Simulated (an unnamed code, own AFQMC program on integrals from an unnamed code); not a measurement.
# SiHS2 (doublet): quantum Monte Carlo beside coupled cluster at scale of all distances = 1.496, cc-pVDZ

How near does AFQMC come to the top of the ladder for SiHS2 (doublet)?

Program: unnamed code, Gaussian basis, and an in-house AFQMC program on its integrals; all values are calculated. Level of theory: cc-pVDZ, frozen cores. These are calculated values, not measurements.

The runs, in order: PBE (unrestricted); r2SCAN (unrestricted); PBE0 (unrestricted); B3LYP (unrestricted); CCSD(T) on ROHF; wB97M-V (unrestricted); B2PLYP (unrestricted); Phaseless AFQMC, CISD trial on ROHF; CCSD(T) on UHF; CCSDT(Q) on UHF.

24 further runs of the same task are left out: 8 that didn't finish, 16 set aside as unsound or not needed.

## 1. The system

The geometry derives from a PBE0/def2-TZVP stationary point (not a proven minimum). All distances are scaled together.

4 atoms, charge 0, spin multiplicity 2.

Atoms are counted from 1 here; the program's logs count them from 0.

No contacts short enough for the rule that draws bonds.

## 2. PBE (unrestricted)

The input, in.yaml:

```yaml
crystal:
  periodic: [false, false, false]
  atoms:
    - {symbol: Si, position_ang: [0.000000, -1.122957, 0.000000]}
    - {symbol: S, position_ang: [0.000000, 0.544257, -2.467504]}
    - {symbol: S, position_ang: [0.000000, 0.544257, 2.467504]}
    - {symbol: H, position_ang: [0.000000, -3.337872, 0.000000]}
basis:
  gaussian: {orbitals: cc-pVDZ}
magnetization: {spin_polarized: true, initial_magnetization: 1}
hamiltonian: {xc: {name: PBE}}
output: {orbitals: {seedname: orbitals}}
```

Launch:

```bash
$ dft run in.yaml --threads 1 --pin off --events-out ev --progress --plain --max-ram 5632MiB --backend cpu
```

What it wrote:

```text
Functional definition: PBE
  name "PBE"
  cite "Perdew, Burke & Ernzerhof, Phys. Rev. Lett. 77, 3865 (1996) doi:10.1103/PhysRevLett.77.3865"
  parent pbe
  parameter kappa = 0.804
  parameter beta = 0.06672455060314922
  exchange = pbe_x(kappa = kappa, mu = beta*pi^2/3)
  correlation = pbe_c(beta = beta)
616 factors; integrals over basis functions are off by at most 1.8e-3 eV
mean field evaluation 1: about -29539.0122 eV, gradient 2.3e1 eV
mean field evaluation 2: about -29410.3757 eV, gradient 9.8e1 eV
mean field evaluation 4: about -29542.4915 eV, gradient 1.5e1 eV
mean field evaluation 8: about -29542.4880 eV, gradient 1.5e1 eV
mean field evaluation 16: about -29544.5423 eV, gradient 4.4e-2 eV
mean field evaluation 32: about -29540.0070 eV, gradient 2.0e1 eV
mean field evaluation 64: about -29539.0122 eV, gradient 2.3e1 eV
mean field evaluation 96: about -29544.2256 eV, gradient 4.1e-6 eV
mean field evaluation 128: about -29544.4787 eV, gradient 7.5e-1 eV
mean field evaluation 160: about -29544.4873 eV, gradient 3.5e-1 eV
mean field evaluation 192: about -29544.4969 eV, gradient 5.9e-1 eV
mean field evaluation 224: about -29544.4086 eV, gradient 1.8e0 eV
mean field evaluation 256: about -29542.0192 eV, gradient 1.1e1 eV
mean field evaluation 288: about -29542.9318 eV, gradient 8.1e0 eV
mean field evaluation 320: about -29544.1851 eV, gradient 3.0e0 eV
mean field evaluation 352: about -29544.3928 eV, gradient 9.5e-2 eV
mean field -29544.67556645 eV, -1085.7468009668 hartree, gradient 3.2e-6 eV, S^2 1.801001; 23 other end points of the search recorded, 0 dependent functions left out
reference -29544.67560239 eV, -1085.7468022875 hartree; 24, 23 occupied and 35, 36 virtual orbitals, 616 factors
Total energy: -29544.67560239 eV, -1085.7468022875 hartree
```

Wall time 30 s (1 thread of AMD EPYC 7R13 (Zen 3), shared host); peak memory 1.7 GiB.

From the report: ⟨S²⟩ of the determinant 1.801 (pure doublet: 0.75). The determinant is far from a pure spin state, so its energy mixes those of several spin states (harmless only where they are near-degenerate, as at dissociation).

## 3. r2SCAN (unrestricted)

in.yaml: that of step 2 with these lines changed.

```diff
@@ -10,3 +10,2 @@
 magnetization: {spin_polarized: true, initial_magnetization: 1}
-hamiltonian: {xc: {name: PBE}}
-output: {orbitals: {seedname: orbitals}}
+hamiltonian: {xc: {name: r2SCAN}}
```

The command is unchanged.

What it wrote, cut to the lines that bear on the results:

```text
Functional definition: r2SCAN
  name "r2SCAN"
  cite "Furness, Kaplan, Ning, Perdew & Sun, J. Phys. Chem. Lett. 11, 8208 (2020) doi:10.1021/acs.jpclett.0c02405"
  cite "Furness, Kaplan, Ning, Perdew & Sun, J. Phys. Chem. Lett. 11, 9248 (2020) doi:10.1021/acs.jpclett.0c03077"
  parent r2scan
[...]
616 factors; integrals over basis functions are off by at most 1.8e-3 eV
[...]
mean field -29555.50305249 eV, -1086.1447037394 hartree, gradient 1.5e-6 eV, S^2 1.865258; 20 other end points of the search recorded, 0 dependent functions left out
reference -29555.50306291 eV, -1086.1447041225 hartree; 24, 23 occupied and 35, 36 virtual orbitals, 616 factors
Total energy: -29555.50306291 eV, -1086.1447041225 hartree
```

It took 54 s on 1 thread of AMD EPYC 7R13 (Zen 3), shared host; peak memory 1.7 GiB.

From the report: ⟨S²⟩ of the determinant 1.865 (pure doublet: 0.75). The determinant is far from a pure spin state, so its energy mixes those of several spin states (harmless only where they are near-degenerate, as at dissociation).

## 4. PBE0 (unrestricted)

in.yaml: that of step 3 with these lines changed.

```diff
@@ -10,2 +10,3 @@
 magnetization: {spin_polarized: true, initial_magnetization: 1}
-hamiltonian: {xc: {name: r2SCAN}}
+hamiltonian: {xc: {name: PBE0}}
+output: {orbitals: {seedname: orbitals}}
```

Launched as before.

What it wrote, cut to the lines that bear on the results:

```text
Functional definition: PBE0
  name "PBE0"
  cite "Adamo & Barone, J. Chem. Phys. 110, 6158 (1999) doi:10.1063/1.478522"
  cite "Perdew, Burke & Ernzerhof, Phys. Rev. Lett. 77, 3865 (1996) doi:10.1103/PhysRevLett.77.3865"
  parent pbe
[...]
616 factors; integrals over basis functions are off by at most 1.8e-3 eV
[...]
mean field -29546.61641625 eV, -1085.8181258814 hartree, gradient 6.3e-6 eV, S^2 1.875189; 9 other end points of the search recorded, 0 dependent functions left out
reference -29546.61644306 eV, -1085.8181268664 hartree; 24, 23 occupied and 35, 36 virtual orbitals, 616 factors
Total energy: -29546.61644306 eV, -1085.8181268664 hartree
```

Wall time 13 s (1 thread of AMD EPYC 7R13 (Zen 3), shared host); peak memory 1.7 GiB.

From the report: ⟨S²⟩ of the determinant 1.875 (pure doublet: 0.75). The determinant is far from a pure spin state, so its energy mixes those of several spin states (harmless only where they are near-degenerate, as at dissociation).

## 5. B3LYP (unrestricted)

in.yaml: that of step 4 with these lines changed.

```diff
@@ -10,3 +10,2 @@
 magnetization: {spin_polarized: true, initial_magnetization: 1}
-hamiltonian: {xc: {name: PBE0}}
-output: {orbitals: {seedname: orbitals}}
+hamiltonian: {xc: {name: B3LYP}}
```

Launched as before.

What it wrote, cut to the lines that bear on the results:

```text
Functional definition: B3LYP
  name "B3LYP"
  cite "Stephens, Devlin, Chabalowski & Frisch, J. Phys. Chem. 98, 11623 (1994) doi:10.1021/j100096a001"
  cite "Becke, Phys. Rev. A 38, 3098 (1988) doi:10.1103/PhysRevA.38.3098"
  cite "Lee, Yang & Parr, Phys. Rev. B 37, 785 (1988) doi:10.1103/PhysRevB.37.785"
  cite "Vosko, Wilk & Nusair, Can. J. Phys. 58, 1200 (1980) doi:10.1139/p80-159"
[...]
616 factors; integrals over basis functions are off by at most 1.8e-3 eV
[...]
mean field -29559.35115478 eV, -1086.2861188904 hartree, gradient 6.1e-6 eV, S^2 1.841795; 9 other end points of the search recorded, 0 dependent functions left out
reference -29559.35141604 eV, -1086.2861284915 hartree; 24, 23 occupied and 35, 36 virtual orbitals, 616 factors
Total energy: -29559.35141604 eV, -1086.2861284915 hartree
```

Run time: 12 s. Hardware: 1 thread of AMD EPYC 7R13 (Zen 3), shared host; peak memory 1.7 GiB.

From the report: ⟨S²⟩ of the determinant 1.842 (pure doublet: 0.75). The determinant is far from a pure spin state, so its energy mixes those of several spin states (harmless only where they are near-degenerate, as at dissociation).

## 6. CCSD(T) on ROHF

in.yaml: that of step 5 with these lines changed.

```diff
@@ -9,3 +9,3 @@
   gaussian: {orbitals: cc-pVDZ}
-magnetization: {spin_polarized: true, initial_magnetization: 1}
-hamiltonian: {xc: {name: B3LYP}}
+magnetization: {spin_polarized: false, initial_magnetization: 1}
+correlation: {method: ccsd_t, electrons: outside_noble_gas, hamiltonian_folder: ham}
```

Launch:

```bash
$ dft run in.yaml --threads 1 --pin off --events-out ev --progress --plain --max-ram 16896MiB --backend cuda --devices 0, --max-vram 18GiB
```

What it wrote, cut to the lines that bear on the results:

```text
Functional definition: HF
  name "HF"
  cite "Fock, Z. Phys. 61, 126 (1930) doi:10.1007/BF01340294"
  parent pbe
[...]
616 factors; integrals over basis functions are off by at most 1.8e-3 eV
[...]
mean field -29505.01037191 eV, -1084.2891319534 hartree, gradient 3.4e-6 eV, S^2 0.750000; 33 other end points of the search recorded, 0 dependent functions left out
[...]
determinant -29505.01037191 eV, -1084.2891319534 hartree, with singles and doubles -29515.38594584 eV, -1084.6704272623 hartree
determinant -29504.91760749 eV, -1084.2857229239 hartree, with singles and doubles -29515.28014510 eV, -1084.6665391569 hartree
determinant -29503.90037315 eV, -1084.2483402513 hartree, with singles and doubles -29514.06455991 eV, -1084.6218672254 hartree
determinant -29503.82680845 eV, -1084.2456367985 hartree, with singles and doubles -29513.93153650 eV, -1084.6169787051 hartree
[...]
determinant -29505.01037191 eV, -1084.2891319534 hartree, with singles and doubles -29515.46559462 eV, -1084.6733543012 hartree
determinant -29504.91760749 eV, -1084.2857229239 hartree, with singles and doubles -29515.38823598 eV, -1084.6705114236 hartree
unrestricted determinant -29507.37323226 eV, -1084.3759654697 hartree, S^2 3.2176
15 core orbitals not correlated: weight in the atoms' cores, before any rotation towards them, 1.000 or more for the frozen orbitals, at most 0.000 for the correlated occupied ones
reference -29505.01037191 eV, -1084.2891319534 hartree; 9, 8 occupied and 35, 36 virtual orbitals, 616 factors
second order -8.38166658 eV of doubles, -0.07597692 eV of singles
cycle   1  -10.45522225 eV  change    4.6e-7 eV  update   6.8e-6
perturbative correction -0.68539962 eV, -0.0251879716 hartree
WARN: the results are in doubt because among natural orbitals full CI differs from the method by -0.093 eV
Total energy: -29516.15099378 eV, -1084.6985422558 hartree
In doubt: among natural orbitals full CI differs from the method by -0.093 eV
```

It took 2 min on 1 × NVIDIA H100 80GB HBM3 with 1 thread of AMD EPYC 7R13 (Zen 3), shared host; peak host memory 1.7 GiB.

From the report: correlation -11.1406 eV; T1 0.073; largest double amplitude 0.16. Mind the lines of doubt at the end of the log.

This run also writes the integrals to the folder ham.

## 7. wB97M-V (unrestricted)

in.yaml: that of step 6 with these lines changed.

```diff
@@ -9,3 +9,4 @@
   gaussian: {orbitals: cc-pVDZ}
-magnetization: {spin_polarized: false, initial_magnetization: 1}
-correlation: {method: ccsd_t, electrons: outside_noble_gas, hamiltonian_folder: ham}
+magnetization: {spin_polarized: true, initial_magnetization: 1}
+hamiltonian: {xc: {name: wB97M-V}}
+output: {orbitals: {seedname: orbitals}}
```

Launch:

```bash
$ dft run in.yaml --threads 1 --pin off --events-out ev --progress --plain --max-ram 5632MiB --backend cpu
```

What it wrote, cut to the lines that bear on the results:

```text
Functional definition: wB97M-V
  name "wB97M-V"
  cite "Mardirossian & Head-Gordon, J. Chem. Phys. 144, 214110 (2016) doi:10.1063/1.4952647"
  cite "Becke, J. Chem. Phys. 107, 8554 (1997) doi:10.1063/1.475007"
  cite "Vydrov & Van Voorhis, J. Chem. Phys. 133, 244103 (2010) doi:10.1063/1.3521275"
  # Of w^i u^j: cxij and so on, Table III.
[...]
  gx(w, u) = 1 - cx + cx01*u + cx10*w
  gss(w, u) = css00 + css04*u^4 + css10*w + css20*w^2 + css43*w^4*u^3
  gos(w, u) = cos00 + cos10*w + (cos20 + cos21*u)*w^2 + (cos60 + cos61*u)*w^6
[...]
      + integral(e_c_pw_mod_opposite_spin*gos(b97_w_opposite, b97_u_opposite)) + vv10(b, c)
616 factors; integrals over basis functions are off by at most 1.8e-3 eV
187 factors; integrals over basis functions are off by at most 1.3e-5 eV
[...]
mean field -29555.45487953 eV, -1086.1429334159 hartree, gradient 5.5e-6 eV, S^2 1.885742; 8 other end points of the search recorded, 0 dependent functions left out
reference -29555.45491749 eV, -1086.1429348110 hartree; 24, 23 occupied and 35, 36 virtual orbitals, 616 factors
Total energy: -29555.45491749 eV, -1086.1429348110 hartree
```

Run time: 39 s. Hardware: 1 thread of AMD EPYC 7R13 (Zen 3), shared host; peak memory 1.7 GiB.

From the report: ⟨S²⟩ of the determinant 1.886 (pure doublet: 0.75). The determinant is far from a pure spin state, so its energy mixes those of several spin states (harmless only where they are near-degenerate, as at dissociation).

(Part 1 of 2 ends here.)
